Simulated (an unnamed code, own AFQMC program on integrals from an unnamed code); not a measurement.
**NHO (triplet): AFQMC on the coupled-cluster ladder at scale of all distances = 1.311, cc-pVDZ**

How near does AFQMC come to the top of the ladder for NHO (triplet)?

Method: cc-pVDZ, frozen cores; program: unnamed code, Gaussian basis, and an in-house AFQMC program on its integrals; all values are calculated.

To be run: PBE (unrestricted); r2SCAN (unrestricted); PBE0 (unrestricted); B3LYP (unrestricted); wB97M-V (unrestricted); B2PLYP (unrestricted); CCSD(T) on UHF; CCSDT(Q) on UHF; Phaseless AFQMC, CISD trial on UHF; Phaseless AFQMC, single-determinant trial on UHF; CCSD(T) on ROHF; CCSDT(Q) on ROHF; Phaseless AFQMC, CISD trial on ROHF; Phaseless AFQMC, single-determinant trial on ROHF.

3 further runs of the same task are left out: 2 for a known fault of the program, 1 that didn't finish.

**1. The geometry**

The geometry derives from a PBE0/def2-TZVP stationary point (not a proven minimum). All distances are scaled together.

3 atoms, charge 0, spin multiplicity 3.

Atoms are counted from 1 here; the program's logs count them from 0.

No contacts short enough for the rule that draws bonds.

**2. PBE (unrestricted)**

File in.yaml:

```yaml
crystal:
  periodic: [false, false, false]
  atoms:
    - {symbol: N, position_ang: [0.000000, -0.077361, 0.952980]}
    - {symbol: O, position_ang: [0.000000, 0.131551, -0.751727]}
    - {symbol: H, position_ang: [0.000000, -1.013112, -1.310516]}
basis:
  gaussian: {orbitals: cc-pVDZ}
magnetization: {spin_polarized: true, initial_magnetization: 2}
hamiltonian: {xc: {name: PBE}}
output: {orbitals: {seedname: orbitals}}
```

Run with:

```console
dft run in.yaml --threads 1 --pin off --events-out ev --progress --plain --max-ram 1382MiB
```

The program printed:

```text
Functional definition: PBE
  name "PBE"
  cite "Perdew, Burke & Ernzerhof, Phys. Rev. Lett. 77, 3865 (1996) doi:10.1103/PhysRevLett.77.3865"
  parent pbe
  parameter kappa = 0.804
  parameter beta = 0.06672455060314922
  exchange = pbe_x(kappa = kappa, mu = beta*pi^2/3)
  correlation = pbe_c(beta = beta)
391 factors; their error is unknown
mean field evaluation 1: about -3541.3855 eV, gradient 2.4e1 eV
mean field evaluation 2: about -3505.9450 eV, gradient 8.7e1 eV
mean field evaluation 4: about -3543.4183 eV, gradient 3.7e0 eV
mean field evaluation 8: about -3543.4986 eV, gradient 9.7e-2 eV
mean field evaluation 16: about -3543.4783 eV, gradient 1.3e-4 eV
mean field -3543.47830376 eV, -130.2204258074 hartree, gradient 2.9e-5 eV, S^2 2.013129; 0 other end points of the search recorded, 0 dependent functions left out
reference -3543.47831897 eV, -130.2204263664 hartree; 9, 7 occupied and 24, 26 virtual orbitals, 391 factors
Total energy: -3543.47831897 eV, -130.2204263664 hartree
```

It took 0.45 s on 1 thread of Arm Neoverse V2, shared host.

From the report: ⟨S²⟩ of the determinant 2.013 (pure triplet: 2.00).

**3. r2SCAN (unrestricted)**

in.yaml: that of step 2 with these lines changed.

```diff
@@ -9,3 +9,2 @@
 magnetization: {spin_polarized: true, initial_magnetization: 2}
-hamiltonian: {xc: {name: PBE}}
-output: {orbitals: {seedname: orbitals}}
+hamiltonian: {xc: {name: r2SCAN}}
```

Same command.

The program printed:

```text
Functional definition: r2SCAN
  name "r2SCAN"
  cite "Furness, Kaplan, Ning, Perdew & Sun, J. Phys. Chem. Lett. 11, 8208 (2020) doi:10.1021/acs.jpclett.0c02405"
  cite "Furness, Kaplan, Ning, Perdew & Sun, J. Phys. Chem. Lett. 11, 9248 (2020) doi:10.1021/acs.jpclett.0c03077"
  parent r2scan
  parameter k0 = 0.174
  parameter k1 = 0.065
  parameter a1 = 4.9479
  exchange = r2scan_x(k0 = k0, k1 = k1, a1 = a1)
  correlation = r2scan_c
391 factors; their error is unknown
mean field evaluation 1: about -3543.4494 eV, gradient 2.3e1 eV
mean field evaluation 2: about -3515.6620 eV, gradient 7.9e1 eV
mean field evaluation 4: about -3545.3879 eV, gradient 2.9e0 eV
mean field evaluation 8: about -3545.4529 eV, gradient 8.2e-2 eV
mean field evaluation 16: about -3545.4308 eV, gradient 2.9e-4 eV
mean field -3545.43082259 eV, -130.2921795509 hartree, gradient 6.5e-5 eV, S^2 2.030687; 0 other end points of the search recorded, 0 dependent functions left out
reference -3545.43082731 eV, -130.2921797243 hartree; 9, 7 occupied and 24, 26 virtual orbitals, 391 factors
Total energy: -3545.43082731 eV, -130.2921797243 hartree
```

It took 1.1 s on 1 thread of Arm Neoverse V2, shared host.

From the report: ⟨S²⟩ of the determinant 2.031 (pure triplet: 2.00).

**4. PBE0 (unrestricted)**

in.yaml: that of step 3 with these lines changed.

```diff
@@ -9,2 +9,3 @@
 magnetization: {spin_polarized: true, initial_magnetization: 2}
-hamiltonian: {xc: {name: r2SCAN}}
+hamiltonian: {xc: {name: PBE0}}
+output: {orbitals: {seedname: orbitals}}
```

Same command.

The program printed:

```text
Functional definition: PBE0
  name "PBE0"
  cite "Adamo & Barone, J. Chem. Phys. 110, 6158 (1999) doi:10.1063/1.478522"
  cite "Perdew, Burke & Ernzerhof, Phys. Rev. Lett. 77, 3865 (1996) doi:10.1103/PhysRevLett.77.3865"
  parent pbe
  parameter a = 0.25
  parameter kappa = 0.804
  parameter beta = 0.06672455060314922
  exchange = (1 - a)*pbe_x(kappa = kappa, mu = beta*pi^2/3) + a*exact_x
  correlation = pbe_c(beta = beta)
314 factors; integrals over basis functions are off by at most 1.2e-3 eV
mean field evaluation 1: about -3541.0781 eV, gradient 2.2e1 eV
mean field evaluation 2: about -3527.1904 eV, gradient 6.1e1 eV
mean field evaluation 4: about -3542.9949 eV, gradient 1.6e0 eV
mean field evaluation 8: about -3543.0449 eV, gradient 2.1e-1 eV
mean field evaluation 16: about -3543.0484 eV, gradient 2.8e-4 eV
mean field -3543.04839638 eV, -130.2046270023 hartree, gradient 4.7e-5 eV, S^2 2.037773; 0 other end points of the search recorded, 0 dependent functions left out
reference -3543.04840782 eV, -130.2046274230 hartree; 9, 7 occupied and 24, 26 virtual orbitals, 314 factors
Total energy: -3543.04840782 eV, -130.2046274230 hartree
```

Wall time 0.51 s (1 thread of Arm Neoverse V2, shared host).

From the report: ⟨S²⟩ of the determinant 2.038 (pure triplet: 2.00).

**5. B3LYP (unrestricted)**

in.yaml: that of step 4 with these lines changed.

```diff
@@ -9,3 +9,2 @@
 magnetization: {spin_polarized: true, initial_magnetization: 2}
-hamiltonian: {xc: {name: PBE0}}
-output: {orbitals: {seedname: orbitals}}
+hamiltonian: {xc: {name: B3LYP}}
```

The command is unchanged.

The program printed (excerpt; [...] marks lines left out):

```text
Functional definition: B3LYP
  name "B3LYP"
  cite "Stephens, Devlin, Chabalowski & Frisch, J. Phys. Chem. 98, 11623 (1994) doi:10.1021/j100096a001"
  cite "Becke, Phys. Rev. A 38, 3098 (1988) doi:10.1103/PhysRevA.38.3098"
  cite "Lee, Yang & Parr, Phys. Rev. B 37, 785 (1988) doi:10.1103/PhysRevB.37.785"
  cite "Vosko, Wilk & Nusair, Can. J. Phys. 58, 1200 (1980) doi:10.1139/p80-159"
[...]
314 factors; integrals over basis functions are off by at most 1.2e-3 eV
[...]
mean field -3547.05170725 eV, -130.3517459636 hartree, gradient 3.8e-5 eV, S^2 2.026665; 0 other end points of the search recorded, 0 dependent functions left out
reference -3547.05182750 eV, -130.3517503826 hartree; 9, 7 occupied and 24, 26 virtual orbitals, 314 factors
Total energy: -3547.05182750 eV, -130.3517503826 hartree
```

Run time: 0.48 s. Hardware: 1 thread of Arm Neoverse V2, shared host.

From the report: ⟨S²⟩ of the determinant 2.027 (pure triplet: 2.00).

**6. wB97M-V (unrestricted)**

in.yaml: that of step 5 with these lines changed.

```diff
@@ -9,2 +9,3 @@
 magnetization: {spin_polarized: true, initial_magnetization: 2}
-hamiltonian: {xc: {name: B3LYP}}
+hamiltonian: {xc: {name: wB97M-V}}
+output: {orbitals: {seedname: orbitals}}
```

Same command.

The program printed (excerpt; [...] marks lines left out):

```text
Functional definition: wB97M-V
  name "wB97M-V"
  cite "Mardirossian & Head-Gordon, J. Chem. Phys. 144, 214110 (2016) doi:10.1063/1.4952647"
  cite "Becke, J. Chem. Phys. 107, 8554 (1997) doi:10.1063/1.475007"
  cite "Vydrov & Van Voorhis, J. Chem. Phys. 133, 244103 (2010) doi:10.1063/1.3521275"
  # Of w^i u^j: cxij and so on, Table III.
[...]
  gx(w, u) = 1 - cx + cx01*u + cx10*w
  gss(w, u) = css00 + css04*u^4 + css10*w + css20*w^2 + css43*w^4*u^3
  gos(w, u) = cos00 + cos10*w + (cos20 + cos21*u)*w^2 + (cos60 + cos61*u)*w^6
[...]
      + integral(e_c_pw_mod_opposite_spin*gos(b97_w_opposite, b97_u_opposite)) + vv10(b, c)
314 factors; integrals over basis functions are off by at most 1.2e-3 eV
75 factors; integrals over basis functions are off by at most 1.2e-5 eV
[...]
mean field -3545.74200629 eV, -130.3036153408 hartree, gradient 6.2e-5 eV, S^2 2.058119; 0 other end points of the search recorded, 0 dependent functions left out
reference -3545.74202466 eV, -130.3036160161 hartree; 9, 7 occupied and 24, 26 virtual orbitals, 314 factors
Total energy: -3545.74202466 eV, -130.3036160161 hartree
```

Run time: 2 s. Hardware: 1 thread of Arm Neoverse V2, shared host.

From the report: ⟨S²⟩ of the determinant 2.058 (pure triplet: 2.00).

**7. B2PLYP (unrestricted)**

in.yaml: that of step 6 with these lines changed.

```diff
@@ -9,3 +9,3 @@
 magnetization: {spin_polarized: true, initial_magnetization: 2}
-hamiltonian: {xc: {name: wB97M-V}}
-output: {orbitals: {seedname: orbitals}}
+hamiltonian: {xc: {name: B2PLYP}}
+correlation: {electrons: outside_noble_gas}
```

The command is unchanged.

The program printed (excerpt; [...] marks lines left out):

```text
Functional definition: B2PLYP
  name "B2PLYP"
  cite "Grimme, J. Chem. Phys. 124, 034108 (2006) doi:10.1063/1.2148954"
  cite "Becke, Phys. Rev. A 38, 3098 (1988) doi:10.1103/PhysRevA.38.3098"
  cite "Lee, Yang & Parr, Phys. Rev. B 37, 785 (1988) doi:10.1103/PhysRevB.37.785"
[...]
314 factors; integrals over basis functions are off by at most 1.2e-3 eV
[...]
mean field -3541.00556585 eV, -130.1295543653 hartree, gradient 5.9e-6 eV, S^2 2.175861; 0 other end points of the search recorded, 0 dependent functions left out
2 core orbitals not correlated: weight in the atoms' cores, before any rotation towards them, 1.000 or more for the frozen orbitals, at most 0.000 for the correlated occupied ones
reference -3541.00564229 eV, -130.1295571741 hartree; 7, 5 occupied and 24, 26 virtual orbitals, 314 factors
second order -10.46499012 eV of doubles, -0.00000000 eV of singles
Total energy: -3543.83118962 eV, -130.2333941233 hartree
```

Run time: 0.63 s. Hardware: 1 thread of Arm Neoverse V2, shared host.

From the report: ⟨S²⟩ of the determinant 2.176 (pure triplet: 2.00).

**8. CCSD(T) on UHF**

in.yaml: that of step 7 with these lines changed.

```diff
@@ -9,3 +9,2 @@
 magnetization: {spin_polarized: true, initial_magnetization: 2}
-hamiltonian: {xc: {name: B2PLYP}}
-correlation: {electrons: outside_noble_gas}
+correlation: {method: ccsd_t, electrons: outside_noble_gas, hamiltonian_folder: ham}
```

Same command.

The program printed (excerpt; [...] marks lines left out):

```text
Functional definition: HF
  name "HF"
  cite "Fock, Z. Phys. 61, 126 (1930) doi:10.1007/BF01340294"
  parent pbe
[...]
314 factors; integrals over basis functions are off by at most 1.2e-3 eV
[...]
mean field -3529.72087353 eV, -129.7148495716 hartree, gradient 4.7e-6 eV, S^2 2.576348; 10 other end points of the search recorded, 0 dependent functions left out
determinant -3529.72087353 eV, -129.7148495716 hartree, with singles and doubles -3538.35854220 eV, -130.0322780404 hartree
determinant -3528.89612468 eV, -129.6845406104 hartree, with singles and doubles -3538.32099643 eV, -130.0308982587 hartree
determinant -3527.56409562 eV, -129.6355894452 hartree, with singles and doubles -3535.26575234 eV, -129.9186201092 hartree
determinant -3526.56868313 eV, -129.5990087110 hartree, with singles and doubles -3534.51810693 eV, -129.8911446471 hartree
[...]
determinant -3529.72087353 eV, -129.7148495716 hartree, with singles and doubles -3538.40366706 eV, -130.0339363483 hartree
determinant -3528.89612468 eV, -129.6845406104 hartree, with singles and doubles -3538.33681973 eV, -130.0314797543 hartree
determinant -3528.89612047 eV, -129.6845404557 hartree, with singles and doubles -3538.32454362 eV, -130.0310286156 hartree
determinant -3528.89612047 eV, -129.6845404557 hartree, with singles and doubles -3538.33906889 eV, -130.0315624095 hartree
2 core orbitals not correlated: weight in the atoms' cores, before any rotation towards them, 1.000 or more for the frozen orbitals, at most 0.000 for the correlated occupied ones
reference -3529.72087353 eV, -129.7148495716 hartree; 7, 5 occupied and 24, 26 virtual orbitals, 314 factors
second order -7.19921031 eV of doubles, -0.00000000 eV of singles
cycle   1  -8.68278930 eV  change    4.2e-6 eV  update   3.6e-6
cycle   2  -8.68278140 eV  change    7.9e-6 eV  update   2.7e-6
perturbative correction -0.29543505 eV, -0.0108570379 hartree
Total energy: -3538.69908998 eV, -130.0447929405 hartree
```

Run time: 2.4 s. Hardware: 1 thread of Arm Neoverse V2, shared host.

From the report: ⟨S²⟩ of the determinant 2.576 (pure triplet: 2.00); correlation -8.9782 eV; T1 0.070; largest double amplitude 0.12. The determinant is far from a pure spin state, so its energy mixes those of several spin states (harmless only where they are near-degenerate, as at dissociation).

This run also writes the integrals to the folder ham.

**9. CCSDT(Q) on UHF**

in.yaml: that of step 8 with these lines changed.

```diff
@@ -9,2 +9,2 @@
 magnetization: {spin_polarized: true, initial_magnetization: 2}
-correlation: {method: ccsd_t, electrons: outside_noble_gas, hamiltonian_folder: ham}
+correlation: {method: ccsdt_q, electrons: outside_noble_gas}
```

Same command.

The program printed (excerpt; [...] marks lines left out):

```text
Functional definition: HF
  name "HF"
  cite "Fock, Z. Phys. 61, 126 (1930) doi:10.1007/BF01340294"
  parent pbe
[...]
565 factors; integrals over basis functions are off by at most 2.0e-7 eV
[...]
mean field -3529.72092401 eV, -129.7148514265 hartree, gradient 4.7e-6 eV, S^2 2.576352; 10 other end points of the search recorded, 0 dependent functions left out
determinant -3529.72092401 eV, -129.7148514265 hartree, with singles and doubles -3538.35859210 eV, -130.0322798742 hartree
determinant -3528.89617848 eV, -129.6845425873 hartree, with singles and doubles -3538.32101200 eV, -130.0308988310 hartree
determinant -3527.56416042 eV, -129.6355918266 hartree, with singles and doubles -3535.26580975 eV, -129.9186222191 hartree
determinant -3526.56874874 eV, -129.5990111220 hartree, with singles and doubles -3534.51817014 eV, -129.8911469702 hartree
[...]
determinant -3528.89617848 eV, -129.6845425873 hartree, with singles and doubles -3538.33684733 eV, -130.0314807684 hartree
determinant -3528.89617403 eV, -129.6845424239 hartree, with singles and doubles -3538.32462442 eV, -130.0310315849 hartree
determinant -3528.89617403 eV, -129.6845424239 hartree, with singles and doubles -3538.33913819 eV, -130.0315649560 hartree
2 core orbitals not correlated: weight in the atoms' cores, before any rotation towards them, 1.000 or more for the frozen orbitals, at most 0.000 for the correlated occupied ones
reference -3529.72092401 eV, -129.7148514265 hartree; 7, 5 occupied and 24, 26 virtual orbitals, 565 factors
second order -7.19921885 eV of doubles, -0.00000000 eV of singles
cycle   1  -7.69673691 eV  change   -5.0e-1 eV  update   1.0e-1
[...]
cycle  29  -9.06585344 eV  change   -1.6e-7 eV  update   7.0e-7
perturbative correction -0.05212206 eV, -0.0019154502 hartree
Total energy: -3538.83889951 eV, -130.0499308457 hartree
```

Wall time 16 s (1 thread of Arm Neoverse V2, shared host); peak memory 0.28 GiB.

From the report: ⟨S²⟩ of the determinant 2.576 (pure triplet: 2.00); correlation -9.1180 eV; T1 0.080; largest double amplitude 0.14. The determinant is far from a pure spin state, so its energy mixes those of several spin states (harmless only where they are near-degenerate, as at dissociation).

**10. Phaseless AFQMC, CISD trial on UHF**

It reads the integrals that the CCSD(T) run on this determinant wrote.

Run with:

```console
afqmc ham --method phaseless --trial cisd --walkers 60 --populations 1 --least-time 40 --time-step 0.005 --steps-per-block 50 --equilibration-blocks 40 --max-blocks 300 --target-error 0.00084 --factor-cut 1e-05 --start spin_pure --seed 6401 --release-times 0.24,0.51,0.99,1.62,2.4 --release-step 0.03 --release-every 4 --taylor-order 6
```

The program printed:

```text
orbitals 31  electrons 7 5  factors 216 of 314
reference energy -129.71484957 Eh
CCSD correlation -0.31908616 Eh in 19 cycles, weight of the determinant in the CISD state 0.7636
energy of the start -129.991513 Eh
 block  time / (1/Eh)  mean weight  energy / Eh
     1     0.250  1.0003  -130.016525
     2     0.500  0.9977  -130.026600
     3     0.750  1.0008  -130.028016
     4     1.000  1.0003  -130.039941
     5     1.250  0.9996  -130.042388
     6     1.500  0.9964  -130.034320
     7     1.750  0.9997  -130.034950
     8     2.000  1.0001  -130.037863
     9     2.250  0.9986  -130.041641
    10     2.500  0.9994  -130.046729
    17     4.250  0.9980  -130.040827
    25     6.250  1.0023  -130.041229
    33     8.250  1.0016  -130.043449
    41    10.250  1.0008  -130.050393
    49    12.250  0.9987  -130.060257
    57    14.250  0.9989  -130.045213
    65    16.250  1.0003  -130.073804
    73    18.250  0.9994  -130.040269
    81    20.250  0.9986  -130.069186
    89    22.250  0.9988  -130.037244
    97    24.250  1.0014  -130.046477
   105    26.250  1.0007  -130.047414
   113    28.250  1.0005  -130.041712
   121    30.250  0.9994  -130.047280
   129    32.250  1.0000  -130.046501
   137    34.250  0.9991  -130.046346
   145    36.250  0.9997  -130.040064
   153    38.250  1.0016  -130.040621
   161    40.250  0.9986  -130.028886
   169    42.250  0.9966  -130.032252
   177    44.250  1.0042  -130.057432
   185    46.250  1.0005  -130.039111
   193    48.250  0.9990  -130.040043
   201    50.250  1.0004  -130.055015
   209    52.250  0.9993  -130.058604
   217    54.250  1.0045  -130.092462
   225    56.250  1.0005  -130.038525
   233    58.250  1.0016  -130.052650
   241    60.250  0.9974  -130.030030
   249    62.250  0.9984  -130.051306
   257    64.250  1.0035  -130.055540
   265    66.250  0.9999  -130.045917
   273    68.250  1.0016  -130.039637
   281    70.250  1.0016  -130.039081
   289    72.250  0.9988  -130.037501
   297    74.250  1.0013  -130.039668
   305    76.250  0.9985  -130.062940
   313    78.250  1.0025  -130.025419
   321    80.250  1.0001  -130.039274
   329    82.250  1.0022  -130.040413
   337    84.250  0.9951  -130.049677
blocks merged  error / Eh  count
     1  0.000621  300
     2  0.000733  150
     4  0.000774  75
     8  0.000888  37
    16  0.000913  18
    32  0.001025  9
released: time / (1/Eh)  energy / Eh  error  mean overlap
  0.24  -130.049018  0.001239  0.9924
  0.51  -130.048973  0.001097  1.0062
  0.99  -130.050952  0.001585  1.0161
  1.62  -130.053379  0.002180  0.9986
  2.40  -130.046807  0.002251  1.0352
energy -130.047250 +/- 0.000913 Eh
```

Energy -3538.7660 ± 0.0248 eV. Caveats: constraint bias not in the error.

**11. Phaseless AFQMC, single-determinant trial on UHF**

It reads the integrals that the CCSD(T) run on this determinant wrote.

Run with:

```console
afqmc ham --method phaseless --trial hf --walkers 120 --populations 1 --least-time 40 --time-step 0.005 --steps-per-block 20 --equilibration-blocks 160 --max-blocks 600 --target-error 0.00252 --factor-cut 1e-05 --start spin_pure --seed 4418 --taylor-order 6
```

The program printed:

```text
orbitals 31  electrons 7 5  factors 216 of 314
reference energy -129.71484957 Eh
CCSD correlation -0.31908616 Eh in 19 cycles, weight of the determinant in the CISD state 0.7636
energy of the start -129.736208 Eh
 block  time / (1/Eh)  mean weight  energy / Eh
     1     0.100  1.0044  -129.820361
     2     0.200  1.0019  -129.881525
     3     0.300  1.0024  -129.930638
     4     0.400  1.0029  -129.946981
     5     0.500  1.0008  -129.962945
     6     0.600  1.0011  -130.003992
     7     0.700  1.0018  -130.007148
     8     0.800  1.0003  -130.032604
     9     0.900  1.0009  -130.018136
    10     1.000  1.0000  -130.040645
    20     2.000  0.9981  -130.018252
    39     3.900  0.9984  -130.026685
    58     5.800  1.0013  -130.072348
    77     7.700  0.9984  -130.055261
    96     9.600  1.0008  -130.014538
   115    11.500  0.9987  -130.033462
   134    13.400  0.9992  -130.010098
   153    15.300  0.9988  -130.019465
   172    17.200  1.0006  -130.008337
   191    19.100  1.0044  -130.021091
   210    21.000  1.0005  -130.054257
   229    22.900  0.9999  -130.102472
   248    24.800  1.0015  -130.094400
   267    26.700  1.0007  -130.007679
   286    28.600  1.0017  -130.043993
   305    30.500  0.9962  -130.040930
   324    32.400  0.9958  -130.019039
   343    34.300  1.0007  -130.083474
   362    36.200  1.0000  -130.018340
   381    38.100  1.0022  -130.077679
   400    40.000  0.9991  -130.044261
   419    41.900  1.0007  -130.021474
   438    43.800  1.0007  -130.066727
   457    45.700  1.0043  -130.020103
   476    47.600  1.0007  -130.084377
   495    49.500  1.0002  -130.058014
   514    51.400  0.9999  -130.057851
   533    53.300  1.0013  -130.050989
   552    55.200  1.0004  -130.058588
   571    57.100  0.9960  -130.010863
   590    59.000  0.9988  -130.017398
   609    60.900  1.0007  -130.072511
   628    62.800  0.9974  -130.014556
   647    64.700  0.9996  -130.058464
   666    66.600  0.9993  -130.071025
   685    68.500  1.0034  -130.064533
   704    70.400  1.0011  -130.060956
   723    72.300  0.9971  -130.038471
   742    74.200  0.9968  -130.151865
blocks merged  error / Eh  count
     1  0.001153  600
     2  0.001511  300
     4  0.001935  150
     8  0.002397  75
    16  0.002887  37
    32  0.003045  18
    64  0.003601  9
energy -130.055567 +/- 0.003045 Eh
```

Energy -3538.9923 ± 0.0829 eV. Caveats: constraint bias not in the error.

(Continued in part 2 of 2.)
